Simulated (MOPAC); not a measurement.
A run for MOPAC: AM1 on CH, 2S+1 = 2, a point of a bond scan (R = 2.584 Å).

```
AM1 1SCF PRECISE CHARGE=0 UHF MS=0.5 THREADS=1
CH

C     -0.00000000 1    -0.00000000 1    -0.16050996 1
H      0.00000000 1     0.00000000 1     2.42370040 1
```

It printed:

```
*******************************************************************************
 **                                                                           **
 **                              MOPAC v23.2.5                                **
 **                                                                           **
 *******************************************************************************
 ** MOPAC's Digital Object Identifier: https://doi.org/10.5281/zenodo.6511958 **
 **                                                                           **
 ** Please cite the open-source release paper for use of this MOPAC version:  **
 ** J. E. Moussa and J. J. P. Stewart (2026)                                  **
 ** MOPAC: An open-source semiempirical molecular orbital program             **
 ** J. Open Source Softw., 11(119), 8025, https://doi.org/10.21105/joss.08025 **
 *******************************************************************************

                              AM1 CALCULATION RESULTS

 *******************************************************************************
 *  AM1        - The AM1 Hamiltonian to be used
 *  UHF        - UNRESTRICTED HARTREE-FOCK CALCULATION
 *
 *
 *
 *                 CHARGE ON SYSTEM = 0
 *
 *
 *
 *  MS=        - IN MECI, MAGNETIC COMPONENT OF SPIN =  0.5
 *  PRECISE    - TIGHTER CRITERIA TO BE USED
 *  1SCF       - DO 1 SCF AND THEN STOP
 *  THREADS=1  - MULTI-THREADING NOT USED
 *  T=         - A TIME OF 172800.0 SECONDS REQUESTED
 *  DUMP=N     - RESTART FILE WRITTEN EVERY 7200.0 SECONDS REQUESTED
 *******************************************************************************
AM1 1SCF PRECISE CHARGE=0 UHF MS=0.5 THREADS=1
 CH

   ATOM   CHEMICAL          X               Y               Z
  NUMBER   SYMBOL      (ANGSTROMS)     (ANGSTROMS)     (ANGSTROMS)

     1       C         -0.00000000  *  -0.00000000  *  -0.16050996  *
     2       H          0.00000000  *   0.00000000  *   2.42370040  *



          CARTESIAN COORDINATES

    NO.       ATOM           X           Y           Z

     1         C         -0.0000     -0.0000     -0.1605
     2         H          0.0000      0.0000      2.4237

  H: (AM1): M.J.S. DEWAR ET AL, J. AM. CHEM. SOC. 107 3902-3909 (1985)
  C: (AM1): M.J.S. DEWAR ET AL, J. AM. CHEM. SOC. 107 3902-3909 (1985)

           Empirical Formula: C H  =     2 atoms



      MOLECULAR POINT GROUP   :   C*v


          UHF CALCULATION, NO. OF ALPHA ELECTRONS =    3
                           NO. OF BETA  ELECTRONS =    2

 -------------------------------------------------------------------------------
 AM1 1SCF PRECISE CHARGE=0 UHF MS=0.5 THREADS=1
 CH



     1SCF WAS SPECIFIED, SO BFGS WAS NOT USED
     SCF FIELD WAS ACHIEVED


                              AM1 CALCULATION
                                                       MOPAC v23.2.5 Linux




          FINAL HEAT OF FORMATION =        221.38600 KCAL/MOL =     926.27904 KJ/MOL


          COSMO AREA              =         62.89 SQUARE ANGSTROMS
          COSMO VOLUME            =         42.29 CUBIC ANGSTROMS

          IONIZATION POTENTIAL    =          9.897571 EV
          ALPHA SOMO LUMO (EV)    =         -9.898 -0.678
          BETA  SOMO LUMO (EV)    =        -11.247  0.554
          NO. OF ALPHA ELECTRONS  =          3
          NO. OF BETA  ELECTRONS  =          2
          MOLECULAR WEIGHT        =         13.0189         POINT GROUP:  C*v

          MOLECULAR DIMENSIONS (Angstroms)

            Atom       Atom       Distance
            H     2    C     1     2.58421
            H     2    C     1     0.00000
            C     1    H     2     0.00000


          SCF CALCULATIONS        =          1





   ATOM   CHEMICAL          X               Y               Z
  NUMBER   SYMBOL      (ANGSTROMS)     (ANGSTROMS)     (ANGSTROMS)

     1       C         -0.00000000  *  -0.00000000  *  -0.16050996  *
     2       H          0.00000000  *   0.00000000  *   2.42370040  *

                             CARTESIAN COORDINATES

   1    C       -0.000000000    -0.000000000    -0.160509960
   2    H        0.000000000     0.000000000     2.423700400


           Empirical Formula: C H  =     2 atoms



      MOLECULAR POINT GROUP   :   C*v


          ALPHA EIGENVALUES
 -21.73846  -9.90634  -9.89757  -0.67757   1.54972


           BETA EIGENVALUES
 -16.94563 -11.24675   0.55389   1.79389   1.80093


              NET ATOMIC CHARGES AND DIPOLE CONTRIBUTIONS

  ATOM NO.   TYPE          CHARGE      No. of ELECS.   s-Pop       p-Pop
    1          C           0.003727        3.9963     1.99903     1.99724
    2          H          -0.003727        1.0037     1.00373
 DIPOLE           X         Y         Z       TOTAL
 POINT-CHG.     0.000     0.000    -0.046     0.046
 HYBRID        -0.000    -0.000     0.021     0.021
 SUM           -0.000    -0.000    -0.025     0.025


          ATOMIC ORBITAL ELECTRON POPULATIONS

     Atom    s        px        py        pz
    1  C   1.99903   1.00000   0.00000   0.99724
    2  H   1.00373


                    (SZ)    =    0.500000
                    (S**2)  =    1.730434


          ATOMIC ORBITAL SPIN POPULATIONS

    Atom   Total    s     px     py     pz
         Atomic
    1  C  1.9890 -0.001  1.000  0.000  0.990
    2  H -0.9890 -0.989

 **********************
 *                    *
 * JOB ENDED NORMALLY *
 *                    *
 **********************




 == MOPAC DONE ==
```

The run finished. Its determinant has ⟨S²⟩ = 1.73, a mixture of spin states.

Cost: about 0.03 core-seconds (a rough figure).
